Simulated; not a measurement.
# BSiCl (singlet): inputs that go wrong at a displaced geometry (v1)

3 inputs are run for BSiCl (singlet) as typed; the log has to tell whether the result can be used and what must change.

Program: an electronic-structure code, Gaussian basis. Level of theory: the settings change from run to run. These are calculated values, not measurements.

21 further runs of the same task are left out: 10 that didn't finish, 11 set aside as unsound or not needed.

## (1) What is computed

The geometry is a PBE0/def2-TZVP stationary point (not a proven minimum) with its atoms shifted at random (size 0.040 Å).

3 atoms, charge 0, spin multiplicity 1.

Atoms are counted from 1 here; the program's logs count them from 0.

Bond lengths: B1–Si2 1.908 Å, Si2–Cl3 2.084 Å. Angles: B1–Si2–Cl3 111.3°.

## (2) Try 1

The input, in.yaml:

```yaml
crystal:
  periodic: [false, false, false]
  atoms:
    - {symbol: B, position_ang: [-0.022159, -0.940772, 1.984326]}
    - {symbol: Si, position_ang: [-0.022992, 0.527241, 0.765510]}
    - {symbol: Cl, position_ang: [0.024972, -0.130797, -1.211527]}
basis:
  gaussian: {orbitals: STO-3G}
magnetization: {spin_polarized: false, initial_magnetization: 8}
correlation: {method: ccsd_t, electrons: valence}
output: {forces: true}
```

Launch:

```sh
> dft run in.yaml --threads 1 --pin off --events-out ev --progress --plain --max-ram 2393MiB
```

The program printed, cut to the lines that bear on the results:

```text
Functional definition: HF
  name "HF"
  cite "Fock, Z. Phys. 61, 126 (1930) doi:10.1007/BF01340294"
  parent pbe
[...]
253 factors; integrals over basis functions are off by at most 4.3e-5 eV
[...]
mean field -20783.06138022 eV, -763.7634184580 hartree, gradient 7.5e-7 eV, S^2 20.000000; 9 other end points of the search recorded, 0 dependent functions left out
[...]
determinant -20783.06138022 eV, -763.7634184580 hartree, with singles and doubles -20783.10144517 eV, -763.7648908179 hartree
determinant -20783.04021986 eV, -763.7626408292 hartree, with singles and doubles -20783.08501183 eV, -763.7642869039 hartree
determinant -20781.42671636 eV, -763.7033456694 hartree, with singles and doubles -20781.44684654 eV, -763.7040854396 hartree
determinant -20783.06138022 eV, -763.7634184580 hartree, with singles and doubles -20783.10144610 eV, -763.7648908519 hartree
determinant -20783.04021986 eV, -763.7626408292 hartree, with singles and doubles -20783.08501511 eV, -763.7642870244 hartree
[...]
11 core orbitals not correlated: weight in the atoms' cores, before any rotation towards them, 0.999 or more for the frozen orbitals, at most 0.000 for the correlated occupied ones
reference -20783.06138022 eV, -763.7634184580 hartree; 11, 3 occupied and 1, 9 virtual orbitals, 253 factors
second order -0.02636978 eV of doubles, -0.00011291 eV of singles
cycle   1  -0.04006605 eV  change   -1.7e-7 eV  update   1.1e-6
[...]
cycle   6  -0.04006626 eV  change   -3.2e-9 eV  update   9.1e-9
perturbative correction -0.00014491 eV, -0.0000053252 hartree
[...]
Total energy: -20783.10159138 eV, -763.7648961909 hartree
Atom 0 at    -0.022159    -0.940772     1.984326 Å, force     0.002619    -5.142540     4.285439 eV/Å
Atom 1 at    -0.022992     0.527241     0.765510 Å, force    -0.310193     9.353134     8.400392 eV/Å
Atom 2 at     0.024972    -0.130797    -1.211527 Å, force     0.307574    -4.210595   -12.685831 eV/Å
Dipole moment:     0.006877     0.540547    -0.829696 e Å
```

Run time: 4.2 s. Hardware: 1 thread of Intel Xeon at 2.50GHz, shared host.

**Diagnosis.** The run converged, which proves nothing about the input. Far too many unpaired electrons are asked for. Its energy belongs to the state of multiplicity 9, not to the singlet that was meant. Fix: set initial_magnetization to that of the wanted state.

## (3) Try 2

The input, in.yaml:

```yaml
crystal:
  periodic: [false, false, false]
  atoms:
    - {symbol: B, position_ang: [-0.022159, -0.940772, 1.984326]}
    - {symbol: Si, position_ang: [-0.022992, 0.527241, 0.765510]}
    - {symbol: Cl, position_ang: [0.024972, -0.130797, -1.211527]}
basis:
  gaussian: {orbitals: "6-31++G**"}
hamiltonian: {xc: pbe0}
correlation: {method: sc_nevpt2, electrons: outside_noble_gas, active_space: {window: {electrons: 2, orbitals: 2}}}
```

Launched as before.

The program printed:

```text
Error: invalid value for `correlation.active_space`: it starts from restricted Hartree–Fock orbitals; set hamiltonian.xc: hf without magnetization.spin_polarized
```

Run time: 0.03 s. Hardware: 1 thread of Intel Xeon at 2.50GHz, shared host.

What is wrong: The run was refused. An active space is asked on a functional's orbitals. To mend it, start from Hartree-Fock.

## (4) Try 3

The input, in.yaml:

```yaml
crystal:
  periodic: [false, false, false]
  atoms:
    - {symbol: B, position_ang: [-0.022159, -0.940772, 1.984326]}
    - {symbol: Si, position_ang: [-0.022992, 0.527241, 0.765510]}
    - {symbol: Cl, position_ang: [0.024972, -0.130797, -1.211527]}
basis:
  gaussian: {orbitals: cc-pVDZ, fitting: {mean_field: def2-universal-jkfit}}
correlation: {active_space: {window: {electrons: 2, orbitals: 2}, states: [{multiplicity: 1, weights: [1, 1, 1, 1, 1, 1, 1, 1, 1, 1, 1, 1, 1, 1, 1, 1, 1, 1, 1, 1, 1, 1, 1, 1, 1, 1, 1, 1, 1, 1]}]}}
```

Same command.

The program printed:

```text
Functional definition: HF
  name "HF"
  cite "Fock, Z. Phys. 61, 126 (1930) doi:10.1007/BF01340294"
  parent pbe
  exchange = exact_x
  correlation = 0
331 factors; integrals over basis functions are off by at most 3.0e-2 eV
mean field evaluation 1: about -21031.7269 eV, gradient 1.2e1 eV
mean field evaluation 2: about -21032.2667 eV, gradient 6.7e0 eV
mean field evaluation 4: about -21032.4764 eV, gradient 1.0e0 eV
mean field evaluation 8: about -21032.5029 eV, gradient 4.5e-3 eV
mean field evaluation 16: about -21033.0103 eV, gradient 6.1e-2 eV
mean field evaluation 32: about -21033.0101 eV, gradient 7.2e-2 eV
mean field -21033.01092991 eV, -772.9488949875 hartree, gradient 4.5e-6 eV, S^2 0.000000; 6 other end points of the search recorded, 0 dependent functions left out
reference -21033.01092991 eV, -772.9488949875 hartree; 18, 18 occupied and 32, 32 virtual orbitals, 331 factors
Error: 30 states are sought, and the space of determinants holds 3 states of this symmetry and spin
```

Run time: 2.8 s. Hardware: 1 thread of Intel Xeon at 2.50GHz, shared host.

Diagnosis: The run stopped with an error. The list of states asked for (weights, spin or count) can't be met. Fix: mend what the message names.

## (5) Summary

| try | level | ended | cause | time |
| --- | --- | --- | --- | --- |
| 1 | CCSD(T) on ROHF/STO-3G | converged | far too many unpaired electrons are asked for | 4.2 s |
| 2 | NEVPT2(2,2)/6-31++G** | refused | an active space is asked on a functional's orbitals | 0.03 s |
| 3 | CASSCF(2,2)/cc-pVDZ | stopped by an error | the list of states asked for (weights, spin or count) can't be met | 2.8 s |

1 converged, 1 refused, 1 stopped by an error. The input that converges on a wrong geometry or spin is the dangerous one: no error points at it, so geometry and ⟨S²⟩ have to be checked.
